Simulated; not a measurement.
With PBE (plane waves, PAW), PbO in the tetragonal phase (P4/nmm; Pb on 2c, O on 2a) relaxes to a = 4.056 Å, c = 5.598 Å. O has 4 nearest neighbours from 2.35 Å (tetrahedral). Against the elements it lies at -1.08 eV/atom, with no fitted shifts.

The Kohn–Sham gap is 1.80 eV (indirect).

An equation-of-state fit gives a bulk modulus of 7.3 GPa.

Measured, for comparison: gap (eV) 2.03 [optical gap; temperature not stated; as given in Jiangang He, Cesare Franchini, Journal of Physics Condensed Matter (2017), arXiv:1706.08159] against 1.80 (no spin–orbit coupling); a (Å) 3.975 [room temperature; as given in P. Canepa, P. Ugliengo, M. Alfredsson, The Journal of Physical Chemistry C (2012), arXiv:1204.2842] against 4.056; c (Å) 5.023 [room temperature; as given in P. Canepa, P. Ugliengo, M. Alfredsson, The Journal of Physical Chemistry C (2012), arXiv:1204.2842] against 5.598. The calculation is for a static lattice.

The PBE relaxation kept the symmetry of its start. The volume lies over 15 % above that of the usual cell of this phase: another minimum, or an error of the functional. A crystal of weakly bound layers computed without a dispersion correction: the cell and the soft elastic constants depend strongly on that. The references are the lowest solids computed at this level, not always the standard phases (solids in place of the gases). Scalar-relativistic: spin–orbit coupling is off unless named, which matters more the heavier the elements.

Potentials: the later of the program's two PAW sets.
